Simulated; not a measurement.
# AlP2H+ (quartet): correlated methods under varied settings, part 2 of 2

Gaussian basis; the settings change from run to run. Earlier steps stand in the parts before.

## 8. CCSD(T)/cc-pVDZ

Contents of in.yaml:

```yaml
crystal:
  periodic: [false, false, false]
  atoms:
    - {symbol: P, position_ang: [0.000007, -0.304246, 2.733079]}
    - {symbol: Al, position_ang: [-0.000015, -0.348696, 0.492088]}
    - {symbol: P, position_ang: [0.000008, -0.387284, -1.698244]}
    - {symbol: H, position_ang: [0.000000, 1.040227, -1.526924]}
basis:
  gaussian: {orbitals: cc-pVDZ}
total_charge: 1
magnetization: {spin_polarized: true, initial_magnetization: 3}
hamiltonian: {xc: {name: B3LYP}}
correlation: {method: ccsd_t, electrons: outside_noble_gas}
accuracy: high
scf: {lower_state_search: light}
output: {forces: true}
```

Started as:

```sh
dft run in.yaml --threads 1 --pin off --events-out ev --progress --plain --max-ram 2393MiB
```

Log:

```text
Functional definition: B3LYP
  name "B3LYP"
  cite "Stephens, Devlin, Chabalowski & Frisch, J. Phys. Chem. 98, 11623 (1994) doi:10.1021/j100096a001"
  cite "Becke, Phys. Rev. A 38, 3098 (1988) doi:10.1103/PhysRevA.38.3098"
  cite "Lee, Yang & Parr, Phys. Rev. B 37, 785 (1988) doi:10.1103/PhysRevB.37.785"
  cite "Vosko, Wilk & Nusair, Can. J. Phys. 58, 1200 (1980) doi:10.1139/p80-159"
  parameter a0 = 0.2
  parameter ax = 0.72
  parameter ac = 0.81
  exchange = (1 - a0 - ax)*slater_x + ax*b88_x + a0*exact_x
  correlation = (1 - ac)*vwn_rpa_c + ac*lyp_c
1219 factors; integrals over basis functions are off by at most 3.6e-9 eV
mean field evaluation 1: about -25180.7878 eV, gradient 1.4e1 eV
mean field evaluation 2: about -25180.8886 eV, gradient 1.4e1 eV
mean field evaluation 4: about -25182.2535 eV, gradient 2.6e0 eV
mean field evaluation 8: about -25182.3167 eV, gradient 1.4e-1 eV
mean field evaluation 16: about -25182.3169 eV, gradient 1.7e-4 eV
mean field evaluation 32: about -25182.2021 eV, gradient 1.2e0 eV
mean field -25182.31694403 eV, -925.4330785057 hartree, gradient 7.2e-8 eV, S^2 3.756639; 2 other end points of the search recorded, 0 dependent functions left out
15 core orbitals not correlated: weight in the atoms' cores, before any rotation towards them, 1.000 or more for the frozen orbitals, at most 0.000 for the correlated occupied ones
reference -25134.64125758 eV, -923.6810293445 hartree; 8, 5 occupied and 36, 39 virtual orbitals, 1219 factors
second order -5.98396340 eV of doubles, -0.24437324 eV of singles
cycle   1  -6.89494729 eV  change   -6.7e-1 eV  update   7.4e-2
cycle   2  -7.11648614 eV  change   -2.2e-1 eV  update   2.5e-2
cycle   3  -7.17373349 eV  change   -5.7e-2 eV  update   1.0e-2
cycle   4  -7.17654703 eV  change   -2.8e-3 eV  update   3.2e-3
cycle   5  -7.17621079 eV  change    3.4e-4 eV  update   1.3e-3
cycle   6  -7.17604706 eV  change    1.6e-4 eV  update   6.7e-4
cycle   7  -7.17609605 eV  change   -4.9e-5 eV  update   2.6e-4
cycle   8  -7.17614984 eV  change   -5.4e-5 eV  update   1.1e-4
cycle   9  -7.17616025 eV  change   -1.0e-5 eV  update   5.5e-5
cycle  10  -7.17615057 eV  change    9.7e-6 eV  update   3.1e-5
cycle  11  -7.17615663 eV  change   -6.1e-6 eV  update   2.0e-5
cycle  12  -7.17615598 eV  change    6.5e-7 eV  update   1.3e-5
cycle  13  -7.17615723 eV  change   -1.2e-6 eV  update   5.9e-6
cycle  14  -7.17615426 eV  change    3.0e-6 eV  update   2.3e-6
cycle  15  -7.17615374 eV  change    5.3e-7 eV  update   9.8e-7
cycle  16  -7.17615359 eV  change    1.5e-7 eV  update   4.1e-7
cycle  17  -7.17615376 eV  change   -1.7e-7 eV  update   1.9e-7
cycle  18  -7.17615380 eV  change   -3.7e-8 eV  update   9.2e-8
cycle  19  -7.17615377 eV  change    2.5e-8 eV  update   4.7e-8
cycle  20  -7.17615377 eV  change   8.0e-10 eV  update   3.0e-8
cycle  21  -7.17615377 eV  change    3.2e-9 eV  update   2.3e-8
cycle  22  -7.17615390 eV  change   -1.3e-7 eV  update   8.7e-8
cycle  23  -7.17615390 eV  change   -3.0e-9 eV  update   2.6e-8
cycle  24  -7.17615391 eV  change   -5.4e-9 eV  update   7.8e-9
cycle  25  -7.17615391 eV  change    1.1e-9 eV  update   3.5e-9
cycle  26  -7.17615391 eV  change   6.1e-12 eV  update   1.6e-9
perturbative correction -0.26006294 eV, -0.0095571366 hartree
the calculation of the forces begins
Total energy: -25142.07747443 eV, -923.9543052730 hartree
Atom 0 at     0.000007    -0.304246     2.733079 Å, force     0.000004     0.022315     1.322925 eV/Å
Atom 1 at    -0.000015    -0.348696     0.492088 Å, force    -0.000015    -0.050297     0.637777 eV/Å
Atom 2 at     0.000008    -0.387284    -1.698244 Å, force     0.000012    -0.237763    -1.890497 eV/Å
Atom 3 at     0.000000     1.040227    -1.526924 Å, force    -0.000001     0.265745    -0.070205 eV/Å
Dipole moment:    -0.000013     0.074551     0.011277 e Å
```

Run time: 37 s. Hardware: 1 thread of Arm Neoverse V1, shared host; peak memory 0.35 GiB.

From the report: ⟨S²⟩ of the determinant 3.757 (pure quartet: 3.75); correlation -7.4362 eV; T1 0.015; largest double amplitude 0.05. The orbitals are Kohn-Sham ones, so correlation energy and T1 don't compare with those on Hartree-Fock orbitals.

## 9. BCCD/cc-pVDZ

Contents of in.yaml:

```yaml
crystal:
  periodic: [false, false, false]
  atoms:
    - {symbol: P, position_ang: [0.000007, -0.304246, 2.733079]}
    - {symbol: Al, position_ang: [-0.000015, -0.348696, 0.492088]}
    - {symbol: P, position_ang: [0.000008, -0.387284, -1.698244]}
    - {symbol: H, position_ang: [0.000000, 1.040227, -1.526924]}
basis:
  gaussian: {orbitals: cc-pVDZ, fitting: {mean_field: def2-universal-jkfit}}
total_charge: 1
magnetization: {spin_polarized: false, initial_magnetization: 3}
hamiltonian: {xc: {name: B3LYP}}
correlation: {method: bccd, electrons: outside_noble_gas, diis_vectors: 12}
accuracy: high
```

Launched as before.

Log:

```text
Functional definition: B3LYP
  name "B3LYP"
  cite "Stephens, Devlin, Chabalowski & Frisch, J. Phys. Chem. 98, 11623 (1994) doi:10.1021/j100096a001"
  cite "Becke, Phys. Rev. A 38, 3098 (1988) doi:10.1103/PhysRevA.38.3098"
  cite "Lee, Yang & Parr, Phys. Rev. B 37, 785 (1988) doi:10.1103/PhysRevB.37.785"
  cite "Vosko, Wilk & Nusair, Can. J. Phys. 58, 1200 (1980) doi:10.1139/p80-159"
  parameter a0 = 0.2
  parameter ax = 0.72
  parameter ac = 0.81
  exchange = (1 - a0 - ax)*slater_x + ax*b88_x + a0*exact_x
  correlation = (1 - ac)*vwn_rpa_c + ac*lyp_c
402 factors; integrals over basis functions are off by at most 3.8e-1 eV
mean field evaluation 1: about -25180.9688 eV, gradient 1.8e1 eV
mean field evaluation 2: about -25180.9702 eV, gradient 1.8e1 eV
mean field evaluation 4: about -25182.1787 eV, gradient 3.9e0 eV
mean field evaluation 8: about -25182.2587 eV, gradient 5.5e-2 eV
mean field evaluation 16: about -25182.2587 eV, gradient 1.3e-6 eV
mean field -25182.25873188 eV, -925.4309392486 hartree, gradient 1.2e-8 eV, S^2 3.750000; 2 other end points of the search recorded, 0 dependent functions left out
mean field evaluation 32: about -25135.1350 eV, gradient 1.2e-1 eV
15 core orbitals not correlated: weight in the atoms' cores, before any rotation towards them, 1.000 or more for the frozen orbitals, at most 0.000 for the correlated occupied ones
reference -25134.47336209 eV, -923.6748592987 hartree; 8, 5 occupied and 36, 39 virtual orbitals, 402 factors
second order -6.04477606 eV of doubles, -0.34097108 eV of singles
cycle   1  -7.07677820 eV  change   -6.9e-1 eV  update   7.5e-2
cycle   2  -7.28437312 eV  change   -2.1e-1 eV  update   2.5e-2
cycle   3  -7.34564486 eV  change   -6.1e-2 eV  update   1.0e-2
cycle   4  -7.34898010 eV  change   -3.3e-3 eV  update   3.2e-3
cycle   5  -7.34912493 eV  change   -1.4e-4 eV  update   1.4e-3
cycle   6  -7.34909115 eV  change    3.4e-5 eV  update   7.3e-4
cycle   7  -7.34906567 eV  change    2.5e-5 eV  update   2.8e-4
cycle   8  -7.34911684 eV  change   -5.1e-5 eV  update   1.2e-4
cycle   9  -7.34911079 eV  change    6.1e-6 eV  update   6.4e-5
cycle  10  -7.34909565 eV  change    1.5e-5 eV  update   4.0e-5
cycle  11  -7.34910160 eV  change   -6.0e-6 eV  update   2.6e-5
cycle  12  -7.34910323 eV  change   -1.6e-6 eV  update   1.4e-5
cycle  13  -7.34910159 eV  change    1.6e-6 eV  update   5.9e-6
cycle  14  -7.34910218 eV  change   -5.9e-7 eV  update   2.7e-6
cycle  15  -7.34910244 eV  change   -2.6e-7 eV  update   1.4e-6
cycle  16  -7.34910235 eV  change    9.4e-8 eV  update   6.1e-7
cycle  17  -7.34910223 eV  change    1.2e-7 eV  update   2.6e-7
cycle  18  -7.34910218 eV  change    5.0e-8 eV  update   1.1e-7
cycle  19  -7.34910214 eV  change    3.2e-8 eV  update   5.2e-8
cycle  20  -7.34910216 eV  change   -1.3e-8 eV  update   3.2e-8
cycle  21  -7.34910215 eV  change    2.7e-9 eV  update   2.2e-8
cycle  22  -7.34910230 eV  change   -1.4e-7 eV  update   7.3e-8
cycle  23  -7.34910232 eV  change   -2.8e-8 eV  update   2.3e-8
cycle  24  -7.34910234 eV  change   -1.1e-8 eV  update   7.7e-9
cycle  25  -7.34910234 eV  change   -2.2e-9 eV  update   3.3e-9
cycle  26  -7.34910234 eV  change  -1.7e-10 eV  update   1.3e-9
Total energy: -25141.82246442 eV, -923.9449338282 hartree
```

Run time: 9 s. Hardware: 1 thread of Arm Neoverse V1, shared host.

From the report: correlation -7.3491 eV; largest double amplitude 0.04.

## 10. CCSDTQ on ROHF/STO-3G

Contents of in.yaml:

```yaml
crystal:
  periodic: [false, false, false]
  atoms:
    - {symbol: P, position_ang: [0.000007, -0.304246, 2.733079]}
    - {symbol: Al, position_ang: [-0.000015, -0.348696, 0.492088]}
    - {symbol: P, position_ang: [0.000008, -0.387284, -1.698244]}
    - {symbol: H, position_ang: [0.000000, 1.040227, -1.526924]}
basis:
  gaussian: {orbitals: STO-3G}
total_charge: 1
magnetization: {spin_polarized: false, initial_magnetization: 3}
correlation: {method: ccsdtq, electrons: outside_noble_gas, diis_vectors: 1}
```

Launched as before.

Log:

```text
Functional definition: HF
  name "HF"
  cite "Fock, Z. Phys. 61, 126 (1930) doi:10.1007/BF01340294"
  parent pbe
  exchange = exact_x
  correlation = 0
475 factors; integrals over basis functions are off by at most 2.7e-8 eV
mean field evaluation 1: about -24849.8795 eV, gradient 1.4e1 eV
mean field evaluation 2: about -24849.8892 eV, gradient 1.4e1 eV
mean field evaluation 4: about -24850.8494 eV, gradient 1.5e0 eV
mean field evaluation 8: about -24850.8611 eV, gradient 5.5e-3 eV
mean field evaluation 16: about -24841.1225 eV, gradient 3.2e0 eV
mean field evaluation 32: about -24840.1284 eV, gradient 2.6e0 eV
mean field evaluation 64: about -24847.7803 eV, gradient 3.9e0 eV
mean field evaluation 96: about -24847.5163 eV, gradient 2.5e-1 eV
mean field evaluation 128: about -24845.7671 eV, gradient 4.6e0 eV
mean field -24850.86105983 eV, -913.2522994302 hartree, gradient 3.8e-6 eV, S^2 3.750000; 5 other end points of the search recorded, 0 dependent functions left out
mean field evaluation 160: about -24850.9284 eV, gradient 5.6e-1 eV
determinant -24850.86105983 eV, -913.2522994302 hartree, with singles and doubles -24853.19993315 eV, -913.3382514394 hartree
determinant -24848.09513713 eV, -913.1506536459 hartree, with singles and doubles -24851.21751004 eV, -913.2653987337 hartree
determinant -24847.59876533 eV, -913.1324123184 hartree, with singles and doubles -24851.01678364 eV, -913.2580221745 hartree
determinant -24847.51552147 eV, -913.1293531632 hartree, with singles and doubles -24850.37252891 eV, -913.2343462498 hartree
15 core orbitals not correlated: weight in the atoms' cores, before any rotation towards them, 0.999 or more for the frozen orbitals, at most 0.000 for the correlated occupied ones
reference -24850.86105983 eV, -913.2522994302 hartree; 8, 5 occupied and 5, 8 virtual orbitals, 475 factors
second order -1.60619251 eV of doubles, -0.03865202 eV of singles
cycle   1  -2.04990031 eV  change   -4.0e-1 eV  update   8.0e-2
cycle   2  -2.31793637 eV  change   -2.7e-1 eV  update   3.9e-2
cycle   3  -2.35998291 eV  change   -4.2e-2 eV  update   2.2e-2
cycle   4  -2.38689167 eV  change   -2.7e-2 eV  update   1.4e-2
cycle   5  -2.39694044 eV  change   -1.0e-2 eV  update   1.0e-2
cycle   6  -2.41311639 eV  change   -1.6e-2 eV  update   7.4e-3
cycle   7  -2.41833088 eV  change   -5.2e-3 eV  update   5.9e-3
cycle   8  -2.42389627 eV  change   -5.6e-3 eV  update   4.7e-3
cycle   9  -2.42539867 eV  change   -1.5e-3 eV  update   3.7e-3
cycle  10  -2.42906471 eV  change   -3.7e-3 eV  update   2.9e-3
cycle  11  -2.43023743 eV  change   -1.2e-3 eV  update   2.5e-3
cycle  12  -2.43214435 eV  change   -1.9e-3 eV  update   2.1e-3
cycle  13  -2.43243029 eV  change   -2.9e-4 eV  update   1.7e-3
cycle  14  -2.43363815 eV  change   -1.2e-3 eV  update   1.3e-3
cycle  15  -2.43403759 eV  change   -4.0e-4 eV  update   1.1e-3
cycle  16  -2.43484201 eV  change   -8.0e-4 eV  update   9.5e-4
cycle  17  -2.43491781 eV  change   -7.6e-5 eV  update   7.8e-4
cycle  18  -2.43539376 eV  change   -4.8e-4 eV  update   6.1e-4
cycle  19  -2.43557103 eV  change   -1.8e-4 eV  update   5.1e-4
cycle  20  -2.43593231 eV  change   -3.6e-4 eV  update   4.4e-4
cycle  21  -2.43595995 eV  change   -2.8e-5 eV  update   3.7e-4
cycle  22  -2.43616099 eV  change   -2.0e-4 eV  update   2.9e-4
cycle  23  -2.43624626 eV  change   -8.5e-5 eV  update   2.4e-4
cycle  24  -2.43641189 eV  change   -1.7e-4 eV  update   2.1e-4
cycle  25  -2.43642484 eV  change   -1.3e-5 eV  update   1.7e-4
cycle  26  -2.43651247 eV  change   -8.8e-5 eV  update   1.4e-4
cycle  27  -2.43655379 eV  change   -4.1e-5 eV  update   1.1e-4
cycle  28  -2.43663035 eV  change   -7.7e-5 eV  update   9.7e-5
cycle  29  -2.43663738 eV  change   -7.0e-6 eV  update   8.2e-5
cycle  30  -2.43667625 eV  change   -3.9e-5 eV  update   6.4e-5
cycle  31  -2.43669604 eV  change   -2.0e-5 eV  update   5.3e-5
cycle  32  -2.43673158 eV  change   -3.6e-5 eV  update   4.6e-5
cycle  33  -2.43673558 eV  change   -4.0e-6 eV  update   3.9e-5
cycle  34  -2.43675307 eV  change   -1.7e-5 eV  update   3.1e-5
cycle  35  -2.43676247 eV  change   -9.4e-6 eV  update   2.5e-5
cycle  36  -2.43677903 eV  change   -1.7e-5 eV  update   2.2e-5
cycle  37  -2.43678130 eV  change   -2.3e-6 eV  update   1.9e-5
cycle  38  -2.43678928 eV  change   -8.0e-6 eV  update   1.5e-5
cycle  39  -2.43679363 eV  change   -4.3e-6 eV  update   1.2e-5
cycle  40  -2.43680134 eV  change   -7.7e-6 eV  update   1.0e-5
cycle  41  -2.43680264 eV  change   -1.3e-6 eV  update   8.9e-6
cycle  42  -2.43680629 eV  change   -3.6e-6 eV  update   7.1e-6
cycle  43  -2.43680832 eV  change   -2.0e-6 eV  update   5.6e-6
cycle  44  -2.43681186 eV  change   -3.5e-6 eV  update   4.8e-6
cycle  45  -2.43681262 eV  change   -7.6e-7 eV  update   4.3e-6
cycle  46  -2.43681427 eV  change   -1.6e-6 eV  update   3.4e-6
cycle  47  -2.43681522 eV  change   -9.5e-7 eV  update   2.7e-6
cycle  48  -2.43681688 eV  change   -1.7e-6 eV  update   2.3e-6
cycle  49  -2.43681727 eV  change   -3.9e-7 eV  update   2.0e-6
cycle  50  -2.43681806 eV  change   -7.9e-7 eV  update   1.7e-6
cycle  51  -2.43681850 eV  change   -4.4e-7 eV  update   1.3e-6
cycle  52  -2.43681924 eV  change   -7.4e-7 eV  update   1.1e-6
cycle  53  -2.43681947 eV  change   -2.3e-7 eV  update   9.8e-7
cycle  54  -2.43681984 eV  change   -3.7e-7 eV  update   8.1e-7
cycle  55  -2.43682004 eV  change   -2.0e-7 eV  update   6.3e-7
cycle  56  -2.43682043 eV  change   -3.9e-7 eV  update   5.3e-7
Total energy: -24853.29788026 eV, -913.3418509292 hartree
```

Wall time 46 s (1 thread of Arm Neoverse V1, shared host).

From the report: correlation -2.4368 eV; T1 0.021; largest double amplitude 0.13.

## 11. The runs in one table

Where basis and cores are those of an earlier UCCSDT(Q)/cc-pVDZ run (-25142.2817 eV), and the state is the same kind, the miss against it is given.

```tsv
level	correlated	functions	energy (eV)	from UCCSDT(Q) (meV)	time
CASSCF(5,5)/6-31G		41	-25131.7982		1.9 s
CCSDT(Q) on UHF/STO-3G	outside noble gas	28	-24853.2981		13 s
CASSCF(5,8)/STO-3G		28	-24851.5215		3.1 s
CCSD(T) on UHF/cc-pVDZ	outside noble gas	59	-25142.2137	68.0	14 s
CCSD/STO-3G (on r2SCAN orbitals)	valence	28	-24853.0500		6.5 s
CCSDT/STO-3G (on B3LYP orbitals)	outside noble gas	28	-24853.1484		1.8 s
CCSD(T)/cc-pVDZ (on B3LYP orbitals)	outside noble gas	59	-25142.0775	204.2	37 s
BCCD/cc-pVDZ (on B3LYP orbitals)	outside noble gas	59	-25141.8225	459.2	9 s
CCSDTQ on ROHF/STO-3G	outside noble gas	28	-24853.2979		46 s
```

## 12. Outcome

This closing draws on all 2 parts.

```
quantity                                    value
    runs                                        9
quickest  CCSDT/STO-3G (on B3LYP orbitals), 1.8 s
 slowest              CCSDTQ on ROHF/STO-3G, 46 s
```

Total energies in different bases, with other cores or another treatment of relativity can't be set against each other. CCSDTQ on ROHF/STO-3G took 26 times as long as CCSDT/STO-3G (on B3LYP orbitals); the jobs differ in more than the method. Among the correlated runs with a miss given, it spans +68 to +459 meV. Cores frozen from Kohn-Sham orbitals shift the total energy.
